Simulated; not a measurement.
## Property card for P

P:
```
CELL_PARAMETERS angstrom
      1.65018    -5.50860     0.00000
      1.65018     5.50860     0.00000
      0.00000     0.00000     4.55657
ATOMIC_POSITIONS crystal
  P  0.40460 0.59540 0.58847
  P  0.59540 0.40460 0.41153
  P  0.90460 0.09540 0.91153
  P  0.09540 0.90460 0.08847
```

Space group Cmce (No. 64), black phosphorus; conventional cell a = 3.300 Å, b = 11.017 Å, c = 4.557 Å, α = β = γ = 90.00°.

Method: r²SCAN (plane waves, PAW). Geometry: relaxed at this level of theory. Other levels are named where they apply.

### Cell and energy

- Volume per atom = 20.71 Å³
- Density = 2.48 g/cm³

### Electronic structure

* **Band gap**: 0.25 eV (direct)
* **Valence-band maximum**: at Y (k = 0.500, 0.500, 0.000)
* **Conduction-band minimum**: at Y (k = 0.500, 0.500, 0.000)

### Mechanics

Bulk modulus (Birch–Murnaghan fit): 16.5 GPa
Pressure derivative B′: 9.2
Elastic constants (relaxed ions, GPa): C11 = 205, C22 = 28.8, C33 = 56.7, C12 = 3.1, C13 = 36.7, C23 = -3.8, C44 = 0.4, C55 = 54.1, C66 = 10.8
Mechanical stability: marginal (the smallest eigenvalue of C is near zero)

Measured values beside these (the calculation is for a static lattice, so differences also hold thermal and zero-point effects unless the basis says static lattice):

| quantity | measured | r²SCAN | basis and source |
|---|---|---|---|
| gap (eV) | 0.35 | 0.25 | temperature not stated; as given in arXiv:1807.05623 |
| V (Å³/atom) | 18.97 | 20.71 | temperature not stated; as given in S. Appalakondaiah, G. Vaitheeswaran, S. Lebègue et al., Physical Review B (2012), arXiv:1211.3512 |
| B₀ (GPa) | 29.8 | 16.5 | room temperature; as given in Hermann Muhammad, Mohamed Mezouar, Gaston Garbarino et al., Nanoscale (2024), arXiv:2307.07533 |

Symmetry was held in the r²SCAN relaxation. A crystal of weakly bound layers computed without a dispersion correction: the cell and the soft elastic constants depend strongly on that.

Potentials: the later of the program's two PAW sets.
